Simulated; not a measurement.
# The nitrogen atom (quartet): density functionals in def2-TZVPP

What do functionals of several rungs give for the nitrogen atom (quartet)?

Method: def2-TZVPP, all electrons in the functionals, frozen cores in the correlation of double hybrids and RPA; program: unnamed code, Gaussian basis.

To be run: SPW92, PBE, BLYP, revPBE, r2SCAN, B97M-V, PBE0, B3LYP, r2SCANh, r2SCAN0, BHLYP, CAM-B3LYP, wB97X-V, wB97M-V, HSE06, B2PLYP, PBE-QIDH, RPA-PBE.

**1. The atom**

A free atom, in its lowest state of this spin that the program finds.

1 atom, charge 0, spin multiplicity 4.

No dispersion term is added; B97M-V, wB97X-V, wB97M-V hold VV10 nonlocal correlation. B3LYP takes the VWN-RPA correlation. HSE06 is the plane-wave form.

**2. SPW92 (unrestricted)**

in.yaml

```yaml
crystal:
  periodic: [false, false, false]
  atoms:
    - {symbol: N, position_ang: [0.000000, 0.000000, 0.000000]}
basis:
  gaussian: {orbitals: def2-TZVPP}
magnetization: {spin_polarized: true, initial_magnetization: 3}
hamiltonian: {xc: {name: SPW92}}
```

Run with:

```
> dft run in.yaml --threads 1 --pin off --events-out ev --progress --plain --max-ram 2393MiB
```

What it wrote:

```text
Functional definition: SPW92
  name "SPW92"
  cite "Dirac, Proc. Camb. Phil. Soc. 26, 376 (1930) doi:10.1017/S0305004100016108"
  cite "Slater, Phys. Rev. 81, 385 (1951) doi:10.1103/PhysRev.81.385"
  cite "Perdew & Wang, Phys. Rev. B 45, 13244 (1992) doi:10.1103/PhysRevB.45.13244"
  exchange = slater_x
  correlation = pw_c
155 factors; their error is unknown
mean field evaluation 1: about -1472.6497 eV, gradient 8.7e0 eV
mean field evaluation 2: about -1472.6886 eV, gradient 8.1e0 eV
mean field evaluation 4: about -1472.9646 eV, gradient 2.7e-3 eV
mean field evaluation 8: about -1472.9644 eV, gradient 9.7e-6 eV
mean field -1472.96443503 eV, -54.1304445762 hartree, gradient 9.7e-6 eV, S^2 3.753167; 0 other end points of the search recorded, 0 dependent functions left out
reference -1472.96445173 eV, -54.1304451899 hartree; 5, 2 occupied and 26, 29 virtual orbitals, 155 factors
Total energy: -1472.96445173 eV, -54.1304451899 hartree
```

Wall time 0.09 s (1 thread of AMD EPYC 9R45, shared host).

From the report: ⟨S²⟩ of the determinant 3.753 (pure quartet: 3.75).

**3. PBE (unrestricted)**

Edit in.yaml of step 2 so:

```diff
@@ -7,2 +7,3 @@
 magnetization: {spin_polarized: true, initial_magnetization: 3}
-hamiltonian: {xc: {name: SPW92}}
+hamiltonian: {xc: {name: PBE}}
+output: {orbitals: {seedname: orbitals}}
```

The command is unchanged.

What it wrote:

```text
Functional definition: PBE
  name "PBE"
  cite "Perdew, Burke & Ernzerhof, Phys. Rev. Lett. 77, 3865 (1996) doi:10.1103/PhysRevLett.77.3865"
  parent pbe
  parameter kappa = 0.804
  parameter beta = 0.06672455060314922
  exchange = pbe_x(kappa = kappa, mu = beta*pi^2/3)
  correlation = pbe_c(beta = beta)
155 factors; their error is unknown
mean field evaluation 1: about -1483.5577 eV, gradient 8.9e0 eV
mean field evaluation 2: about -1483.6137 eV, gradient 8.0e0 eV
mean field evaluation 4: about -1483.8956 eV, gradient 2.7e-3 eV
mean field evaluation 8: about -1483.8952 eV, gradient 1.1e-5 eV
mean field -1483.89515725 eV, -54.5321412088 hartree, gradient 1.9e-5 eV, S^2 3.752493; 0 other end points of the search recorded, 0 dependent functions left out
reference -1483.89517899 eV, -54.5321420078 hartree; 5, 2 occupied and 26, 29 virtual orbitals, 155 factors
Total energy: -1483.89517899 eV, -54.5321420078 hartree
```

Run time: 0.12 s. Hardware: 1 thread of AMD EPYC 9R45, shared host.

From the report: ⟨S²⟩ of the determinant 3.752 (pure quartet: 3.75).

**4. BLYP (unrestricted)**

Edit in.yaml of step 3 so:

```diff
@@ -7,3 +7,2 @@
 magnetization: {spin_polarized: true, initial_magnetization: 3}
-hamiltonian: {xc: {name: PBE}}
-output: {orbitals: {seedname: orbitals}}
+hamiltonian: {xc: {name: BLYP}}
```

Same command.

What it wrote:

```text
Functional definition: BLYP
  name "BLYP"
  cite "Becke, Phys. Rev. A 38, 3098 (1988) doi:10.1103/PhysRevA.38.3098"
  cite "Lee, Yang & Parr, Phys. Rev. B 37, 785 (1988) doi:10.1103/PhysRevB.37.785"
  parameter beta = 0.0042
  parameter a = 0.04918
  parameter b = 0.132
  parameter c = 0.2533
  parameter d = 0.349
  exchange = b88_x(beta = beta)
  correlation = lyp_c(a = a, b = b, c = c, d = d)
155 factors; their error is unknown
mean field evaluation 1: about -1485.0606 eV, gradient 9.7e0 eV
mean field evaluation 2: about -1485.0891 eV, gradient 9.1e0 eV
mean field evaluation 4: about -1485.4534 eV, gradient 1.1e-2 eV
mean field evaluation 8: about -1485.4530 eV, gradient 1.5e-5 eV
mean field -1485.45302407 eV, -54.5893917582 hartree, gradient 1.5e-5 eV, S^2 3.753027; 0 other end points of the search recorded, 0 dependent functions left out
reference -1485.45320208 eV, -54.5893982999 hartree; 5, 2 occupied and 26, 29 virtual orbitals, 155 factors
Total energy: -1485.45320208 eV, -54.5893982999 hartree
```

It took 0.12 s on 1 thread of AMD EPYC 9R45, shared host.

From the report: ⟨S²⟩ of the determinant 3.753 (pure quartet: 3.75).

**5. revPBE (unrestricted)**

Edit in.yaml of step 4 so:

```diff
@@ -7,2 +7,2 @@
 magnetization: {spin_polarized: true, initial_magnetization: 3}
-hamiltonian: {xc: {name: BLYP}}
+hamiltonian: {xc: {name: revPBE}}
```

Same command.

What it wrote:

```text
Functional definition: revPBE
  name "revPBE"
  cite "Zhang & Yang, Phys. Rev. Lett. 80, 890 (1998) doi:10.1103/PhysRevLett.80.890"
  cite "Perdew, Burke & Ernzerhof, Phys. Rev. Lett. 77, 3865 (1996) doi:10.1103/PhysRevLett.77.3865"
  parameter kappa = 1.245
  parameter beta = 0.06672455060314922
  exchange = pbe_x(kappa = kappa, mu = beta*pi^2/3)
  correlation = pbe_c(beta = beta)
155 factors; their error is unknown
mean field evaluation 1: about -1485.0852 eV, gradient 8.7e0 eV
mean field evaluation 2: about -1485.1498 eV, gradient 7.6e0 eV
mean field evaluation 4: about -1485.4077 eV, gradient 1.0e-3 eV
mean field evaluation 8: about -1485.4074 eV, gradient 7.1e-6 eV
mean field -1485.40743922 eV, -54.5877165461 hartree, gradient 1.2e-5 eV, S^2 3.752619; 0 other end points of the search recorded, 0 dependent functions left out
reference -1485.40746664 eV, -54.5877175539 hartree; 5, 2 occupied and 26, 29 virtual orbitals, 155 factors
Total energy: -1485.40746664 eV, -54.5877175539 hartree
```

Wall time 0.15 s (1 thread of AMD EPYC 9R45, shared host).

From the report: ⟨S²⟩ of the determinant 3.753 (pure quartet: 3.75).

**6. r2SCAN (unrestricted)**

Edit in.yaml of step 5 so:

```diff
@@ -7,2 +7,2 @@
 magnetization: {spin_polarized: true, initial_magnetization: 3}
-hamiltonian: {xc: {name: revPBE}}
+hamiltonian: {xc: {name: r2SCAN}}
```

The command is unchanged.

What it wrote:

```text
Functional definition: r2SCAN
  name "r2SCAN"
  cite "Furness, Kaplan, Ning, Perdew & Sun, J. Phys. Chem. Lett. 11, 8208 (2020) doi:10.1021/acs.jpclett.0c02405"
  cite "Furness, Kaplan, Ning, Perdew & Sun, J. Phys. Chem. Lett. 11, 9248 (2020) doi:10.1021/acs.jpclett.0c03077"
  parent r2scan
  parameter k0 = 0.174
  parameter k1 = 0.065
  parameter a1 = 4.9479
  exchange = r2scan_x(k0 = k0, k1 = k1, a1 = a1)
  correlation = r2scan_c
155 factors; their error is unknown
mean field evaluation 1: about -1485.0109 eV, gradient 7.9e0 eV
mean field evaluation 2: about -1485.1232 eV, gradient 5.1e0 eV
mean field evaluation 4: about -1485.2284 eV, gradient 4.4e-3 eV
mean field evaluation 8: about -1485.2251 eV, gradient 4.2e-4 eV
mean field -1485.22505940 eV, -54.5810142113 hartree, gradient 1.7e-5 eV, S^2 3.754613; 0 other end points of the search recorded, 0 dependent functions left out
reference -1485.22506475 eV, -54.5810144080 hartree; 5, 2 occupied and 26, 29 virtual orbitals, 155 factors
Total energy: -1485.22506475 eV, -54.5810144080 hartree
```

Run time: 0.3 s. Hardware: 1 thread of AMD EPYC 9R45, shared host.

From the report: ⟨S²⟩ of the determinant 3.755 (pure quartet: 3.75).

**7. B97M-V (unrestricted)**

Edit in.yaml of step 6 so:

```diff
@@ -7,2 +7,2 @@
 magnetization: {spin_polarized: true, initial_magnetization: 3}
-hamiltonian: {xc: {name: r2SCAN}}
+hamiltonian: {xc: {name: B97M-V}}
```

Same command.

What it wrote, shortened:

```text
Functional definition: B97M-V
  name "B97M-V"
  cite "Mardirossian & Head-Gordon, J. Chem. Phys. 142, 074111 (2015) doi:10.1063/1.4907719"
  cite "Becke, J. Chem. Phys. 107, 8554 (1997) doi:10.1063/1.475007"
  cite "Vydrov & Van Voorhis, J. Chem. Phys. 133, 244103 (2010) doi:10.1063/1.3521275"
  # Of w^i u^j: cxij and so on, Table III.
[...]
  gx(w, u) = cx00 + cx01*u + cx02*u^2 + (cx10 + cx11*u)*w
  gss(w, u) = css00 + css02*u^2 + css10*w + (css32*w^3 + css42*w^4)*u^2
  gos(w, u) = cos00 + cos01*u + cos03*u^3 + cos10*w + cos32*w^3*u^2
[...]
      + integral(e_c_pw_mod_opposite_spin*gos(b97_w_opposite, b97_u_opposite)) + vv10(b, c)
155 factors; their error is unknown
[...]
mean field -1485.69315780 eV, -54.5982165101 hartree, gradient 5.1e-6 eV, S^2 3.756730; 0 other end points of the search recorded, 0 dependent functions left out
reference -1485.69318296 eV, -54.5982174347 hartree; 5, 2 occupied and 26, 29 virtual orbitals, 155 factors
Total energy: -1485.69318296 eV, -54.5982174347 hartree
```

Run time: 0.3 s. Hardware: 1 thread of AMD EPYC 9R45, shared host.

From the report: ⟨S²⟩ of the determinant 3.757 (pure quartet: 3.75).

**8. PBE0 (unrestricted)**

Edit in.yaml of step 7 so:

```diff
@@ -7,2 +7,3 @@
 magnetization: {spin_polarized: true, initial_magnetization: 3}
-hamiltonian: {xc: {name: B97M-V}}
+hamiltonian: {xc: {name: PBE0}}
+output: {orbitals: {seedname: orbitals}}
```

Launched as before.

What it wrote:

```text
Functional definition: PBE0
  name "PBE0"
  cite "Adamo & Barone, J. Chem. Phys. 110, 6158 (1999) doi:10.1063/1.478522"
  cite "Perdew, Burke & Ernzerhof, Phys. Rev. Lett. 77, 3865 (1996) doi:10.1103/PhysRevLett.77.3865"
  parent pbe
  parameter a = 0.25
  parameter kappa = 0.804
  parameter beta = 0.06672455060314922
  exchange = (1 - a)*pbe_x(kappa = kappa, mu = beta*pi^2/3) + a*exact_x
  correlation = pbe_c(beta = beta)
155 factors; their error is unknown
mean field evaluation 1: about -1484.0643 eV, gradient 6.3e0 eV
mean field evaluation 2: about -1484.1586 eV, gradient 3.4e0 eV
mean field evaluation 4: about -1484.2059 eV, gradient 5.1e-3 eV
mean field evaluation 8: about -1484.2129 eV, gradient 1.1e-4 eV
mean field -1484.21285291 eV, -54.5438163090 hartree, gradient 8.4e-6 eV, S^2 3.752998; 0 other end points of the search recorded, 0 dependent functions left out
reference -1484.21286992 eV, -54.5438169338 hartree; 5, 2 occupied and 26, 29 virtual orbitals, 155 factors
Total energy: -1484.21286992 eV, -54.5438169338 hartree
```

Run time: 0.15 s. Hardware: 1 thread of AMD EPYC 9R45, shared host.

From the report: ⟨S²⟩ of the determinant 3.753 (pure quartet: 3.75).

**9. B3LYP (unrestricted)**

Edit in.yaml of step 8 so:

```diff
@@ -7,3 +7,2 @@
 magnetization: {spin_polarized: true, initial_magnetization: 3}
-hamiltonian: {xc: {name: PBE0}}
-output: {orbitals: {seedname: orbitals}}
+hamiltonian: {xc: {name: B3LYP}}
```

Same command.

What it wrote:

```text
Functional definition: B3LYP
  name "B3LYP"
  cite "Stephens, Devlin, Chabalowski & Frisch, J. Phys. Chem. 98, 11623 (1994) doi:10.1021/j100096a001"
  cite "Becke, Phys. Rev. A 38, 3098 (1988) doi:10.1103/PhysRevA.38.3098"
  cite "Lee, Yang & Parr, Phys. Rev. B 37, 785 (1988) doi:10.1103/PhysRevB.37.785"
  cite "Vosko, Wilk & Nusair, Can. J. Phys. 58, 1200 (1980) doi:10.1139/p80-159"
  parameter a0 = 0.2
  parameter ax = 0.72
  parameter ac = 0.81
  exchange = (1 - a0 - ax)*slater_x + ax*b88_x + a0*exact_x
  correlation = (1 - ac)*vwn_rpa_c + ac*lyp_c
155 factors; their error is unknown
mean field evaluation 1: about -1485.6450 eV, gradient 7.3e0 eV
mean field evaluation 2: about -1485.7516 eV, gradient 4.8e0 eV
mean field evaluation 4: about -1485.8441 eV, gradient 2.9e-3 eV
mean field evaluation 8: about -1485.8497 eV, gradient 9.5e-5 eV
mean field -1485.84971461 eV, -54.6039698668 hartree, gradient 5.8e-6 eV, S^2 3.753524; 0 other end points of the search recorded, 0 dependent functions left out
reference -1485.84985296 eV, -54.6039749510 hartree; 5, 2 occupied and 26, 29 virtual orbitals, 155 factors
Total energy: -1485.84985296 eV, -54.6039749510 hartree
```

It took 0.15 s on 1 thread of AMD EPYC 9R45, shared host.

From the report: ⟨S²⟩ of the determinant 3.754 (pure quartet: 3.75).

**10. r2SCANh (unrestricted)**

Edit in.yaml of step 9 so:

```diff
@@ -7,2 +7,2 @@
 magnetization: {spin_polarized: true, initial_magnetization: 3}
-hamiltonian: {xc: {name: B3LYP}}
+hamiltonian: {xc: {name: r2SCANh}}
```

Same command.

What it wrote:

```text
Functional definition: r2SCANh
  name "r2SCANh"
  cite "Bursch, Neugebauer, Ehlert & Grimme, J. Chem. Phys. 156, 134105 (2022) doi:10.1063/5.0086040"
  cite "Furness, Kaplan, Ning, Perdew & Sun, J. Phys. Chem. Lett. 11, 8208 (2020) doi:10.1021/acs.jpclett.0c02405"
  cite "Furness, Kaplan, Ning, Perdew & Sun, J. Phys. Chem. Lett. 11, 9248 (2020) doi:10.1021/acs.jpclett.0c03077"
  parent r2scan
  parameter a = 0.1
  parameter k0 = 0.174
  parameter k1 = 0.065
  parameter a1 = 4.9479
  exchange = (1 - a)*r2scan_x(k0 = k0, k1 = k1, a1 = a1) + a*exact_x
  correlation = r2scan_c
155 factors; their error is unknown
mean field evaluation 1: about -1485.0676 eV, gradient 7.1e0 eV
mean field evaluation 2: about -1485.1696 eV, gradient 3.9e0 eV
mean field evaluation 4: about -1485.2292 eV, gradient 2.0e-3 eV
mean field evaluation 8: about -1485.2290 eV, gradient 2.3e-4 eV
mean field -1485.22897779 eV, -54.5811582094 hartree, gradient 2.3e-5 eV, S^2 3.754736; 0 other end points of the search recorded, 0 dependent functions left out
reference -1485.22898264 eV, -54.5811583877 hartree; 5, 2 occupied and 26, 29 virtual orbitals, 155 factors
Total energy: -1485.22898264 eV, -54.5811583877 hartree
```

It took 0.3 s on 1 thread of AMD EPYC 9R45, shared host.

From the report: ⟨S²⟩ of the determinant 3.755 (pure quartet: 3.75).

[end of part 1 of 2]
